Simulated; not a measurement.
# The cluster PdBr2: geometry, orbitals and charge

What does the cluster PdBr2 look like as a singlet, and where do its frontier electrons sit?

Program: an electronic-structure code, Gaussian basis. Level of theory: RKS PBE0-D4/def2-TZVP. These are calculated values, not measurements.

The runs, in order: a search for the lowest solution at PBE0-D4/def2-SVP; a single point at PBE0-D4/def2-TZVP.

3 further runs of the same task are left out: 3 set aside as unsound or not needed.

## (1) The structure

The singlet was relaxed beforehand with r2SCAN-D4/def2-TZVP. At that level it is the lowest of the isomers that a small search found.

3 atoms, charge 0, spin multiplicity 1.

Atoms are counted from 1 here; the program's logs count them from 0.

Bond lengths: Pd1–Br2 2.300 Å, Pd1–Br3 2.300 Å. Angles: Br2–Pd1–Br3 97.4°.

Pd takes a core potential in the def2 sets. No spin-orbit coupling is included.

Bonds by kind at the end (by distance):

| bond | count | shortest (Å) | longest (Å) |
| --- | --- | --- | --- |
| Br–Pd | 2 | 2.300 | 2.300 |

## (2) Searching for the lowest solution, PBE0-D4/def2-SVP

start.molden holds the orbitals of an earlier run on this state, given as this run's starting guess.

in.yaml

```yaml
crystal:
  periodic: [false, false, false]
  atoms:
    - {symbol: Pd, position_ang: [-0.467619, 0.161846, 0.882798]}
    - {symbol: Br, position_ang: [-1.298203, -0.283666, -1.215738]}
    - {symbol: Br, position_ang: [1.765822, 0.121821, 0.332940]}
basis:
  gaussian: {orbitals: def2-SVP, initial_orbitals: start.molden}
hamiltonian: {xc: pbe0, dispersion: d4}
output: {orbitals: {seedname: orbitals}}
```

Launch:

```sh
$ dft run in.yaml --threads 2 --pin off --events-out ev --progress --plain --max-ram 4352MiB
```

The log of the run:

```text
Functional definition: PBE0
  name "PBE0"
  cite "Adamo & Barone, J. Chem. Phys. 110, 6158 (1999) doi:10.1063/1.478522"
  cite "Perdew, Burke & Ernzerhof, Phys. Rev. Lett. 77, 3865 (1996) doi:10.1103/PhysRevLett.77.3865"
  parent pbe
  parameter a = 0.25
  parameter kappa = 0.804
  parameter beta = 0.06672455060314922
  exchange = (1 - a)*pbe_x(kappa = kappa, mu = beta*pi^2/3) + a*exact_x
  correlation = pbe_c(beta = beta)
939 factors; integrals over basis functions are off by at most 2.6e-4 eV
mean field evaluation 1: about -143529.1958 eV, gradient 9.1e1 eV
mean field evaluation 2: about -143534.4618 eV, gradient 8.7e0 eV
mean field evaluation 4: about -143539.0745 eV, gradient 1.4e1 eV
mean field evaluation 8: about -143539.9143 eV, gradient 3.3e-2 eV
mean field evaluation 16: about -143539.7617 eV, gradient 7.2e0 eV
mean field -143539.91426959 eV, -5274.9945545589 hartree, gradient 8.7e-6 eV, S^2 0.000000; 1 other end points of the search recorded, 0 dependent functions left out
reference -143539.91430325 eV, -5274.9945557960 hartree; 44, 44 occupied and 51, 51 virtual orbitals, 939 factors
Total energy: -143540.00876651 eV, -5274.9980272567 hartree
```

It took 3.1 s on 2 threads of Intel Xeon Platinum 8488C, shared host.

HOMO -7.62 eV, LUMO -4.85 eV.

## (3) Single point, PBE0-D4/def2-TZVP

Edit in.yaml of step 2 so:

```diff
@@ -7,4 +7,5 @@
 basis:
-  gaussian: {orbitals: def2-SVP, initial_orbitals: start.molden}
+  gaussian: {orbitals: def2-TZVP, initial_orbitals: start.molden}
 hamiltonian: {xc: pbe0, dispersion: d4}
+scf: {omitted_lower_state_checks: [starts]}
 output: {orbitals: {seedname: orbitals}}
```

Same command.

The log of the run:

```text
Functional definition: PBE0
  name "PBE0"
  cite "Adamo & Barone, J. Chem. Phys. 110, 6158 (1999) doi:10.1063/1.478522"
  cite "Perdew, Burke & Ernzerhof, Phys. Rev. Lett. 77, 3865 (1996) doi:10.1103/PhysRevLett.77.3865"
  parent pbe
  parameter a = 0.25
  parameter kappa = 0.804
  parameter beta = 0.06672455060314922
  exchange = (1 - a)*pbe_x(kappa = kappa, mu = beta*pi^2/3) + a*exact_x
  correlation = pbe_c(beta = beta)
these checks for a lower state are left out or cut short: starts
1231 factors; their error is unknown
mean field evaluation 1: about -143556.1152 eV, gradient 1.7e2 eV
mean field evaluation 2: about -143556.9036 eV, gradient 2.5e0 eV
mean field evaluation 4: about -143557.8461 eV, gradient 5.8e-1 eV
mean field evaluation 8: about -143557.8464 eV, gradient 9.6e-6 eV
mean field -143557.84636407 eV, -5275.6535468765 hartree, gradient 9.6e-6 eV, S^2 0.000000; 0 other end points of the search recorded, 0 dependent functions left out
reference -143557.84639419 eV, -5275.6535479832 hartree; 44, 44 occupied and 92, 92 virtual orbitals, 1231 factors
Total energy: -143557.94085744 eV, -5275.6570194439 hartree
Checks for a lower state left out: starts
```

It took 2.6 s on 2 threads of Intel Xeon Platinum 8488C, shared host.

HOMO -7.67 eV, LUMO -4.87 eV.

Mulliken charges, from this run's orbitals:

| atom | value (e) |
| --- | --- |
| Pd1 | 0.46 |
| Br2 | -0.23 |
| Br3 | -0.23 |

Largest Mayer bond orders: Pd1–Br2 1.04; Pd1–Br3 1.04; Br2–Br3 0.16.

The fields below are evaluated on a grid from the run's orbitals.

Frontier orbitals at PBE0-D4/def2-TZVP, with the share of their density that lies nearest to each atom:

| orbital | energy (eV) | lies on |
| --- | --- | --- |
| HOMO-1 | -7.95 | Pd1 43 %; Br2, Br3 about 29 % each |
| HOMO | -7.67 | Br2, Br3 about 34 % each; Pd1 31 % |
| LUMO | -4.87 | Pd1 50 %; Br2, Br3 about 25 % each |

ELF in a plane through or near 3 of the atoms.

Ten even steps from ' ' (0.00) to '@' (0.85):
```
                                                        
                                                        
                                                        
                        ..::::..                        
                        ..----..                        
          ......      ..--####--..      ......          
      ..::--==--::  ..--**##%%**--..  ::--==--::..      
      --++######**::::**%%==..@@**::::**######++--      
    ..++##@@@@@@@@**==--++##%%==--==**%%@@@@@@##++..    
    ::**%%@@@@%%++**##==::++++--++##++++##@@@@%%**::    
    ::**%%@@**==**++--##==::::==##--==**==**@@%%**::    
    ..++##%%--**--**--**++::::++**--**==++--%%##++..    
      --**##**----==**%%**::::**%%++==++::**##**--      
      ..==**%%%%%%@@@@%%++....++%%@@@@@@%%%%**==..      
      ..::++##%%@@@@@@##==    ==%%@@@@@@%%##++::        
          ::==**####**==..    ..==**####**==::          
            ..--======::        ::--====--::            
                                                        
                                                        
                                                        
```
The map spans 8.7 Å across and 7.2 Å up, centred on the molecule. Atoms in the plane (x, y in Å): Pd1 (0.0, 1.0), Br2 (1.7, -0.5), Br3 (-1.7, -0.5).

log10 of the density (e/Å³) in the same plane.

Values, 10 rows by 14 columns:
```
-4.0 -4.0 -4.0 -4.0 -4.0 -3.4 -3.0 -3.0 -3.2 -3.6 -4.0 -4.0 -4.0 -4.0
-4.0 -4.0 -4.0 -3.5 -3.1 -2.4 -2.0 -1.8 -2.2 -2.7 -3.3 -3.8 -4.0 -4.0
-4.0 -3.7 -3.1 -2.6 -2.3 -1.5 -0.7 -0.5 -1.2 -1.9 -2.5 -2.8 -3.3 -3.8
-3.7 -2.9 -2.1 -1.7 -1.4 -0.6  0.6  1.0  0.0 -1.1 -1.5 -1.9 -2.4 -3.3
-3.1 -2.2 -1.2 -0.5 -0.2 -0.2  0.5  0.9  0.0 -0.2 -0.3 -0.8 -1.6 -2.6
-2.9 -1.9 -0.7  0.2  1.7  0.2 -0.4 -0.5 -0.1  1.0  1.0 -0.3 -1.2 -2.4
-3.0 -2.1 -0.9  0.0  1.0  0.1 -0.7 -1.0 -0.3  0.6  0.5 -0.4 -1.4 -2.6
-3.5 -2.7 -1.6 -0.9 -0.5 -0.7 -1.3 -1.6 -1.0 -0.6 -0.6 -1.2 -2.0 -3.1
-4.0 -3.3 -2.5 -2.0 -1.7 -1.8 -2.2 -2.3 -2.0 -1.7 -1.8 -2.2 -2.8 -3.7
-4.0 -4.0 -3.5 -3.1 -2.9 -2.9 -3.2 -3.3 -3.0 -2.9 -3.0 -3.3 -3.8 -4.0
```
The map spans 8.7 Å across and 7.2 Å up, centred on the molecule. Atoms in the plane (x, y in Å): Pd1 (0.0, 1.0), Br2 (1.7, -0.5), Br3 (-1.7, -0.5).

On the surface of density 0.002 e/bohr³ the electrostatic potential runs from -0.64 V near Br2 to 2.95 V near Pd1.

## (4) Results

| quantity | value |
| --- | --- |
| point group | C2v |
| near neighbours of the metal | Br 2.30, Br 2.30 Å |
| HOMO, LUMO at PBE0-D4/def2-TZVP | -7.67, -4.87 eV |
| charge on the metal (Mulliken, PBE0-D4/def2-TZVP) | +0.46 e |

No usable vibrations, so a minimum isn't proven. The HOMO lies nearest to Br2, Br3 about 34 % each; Pd1 31 % and the LUMO to Pd1 50 %; Br2, Br3 about 25 % each. Whether this spin is the lowest isn't tested here.
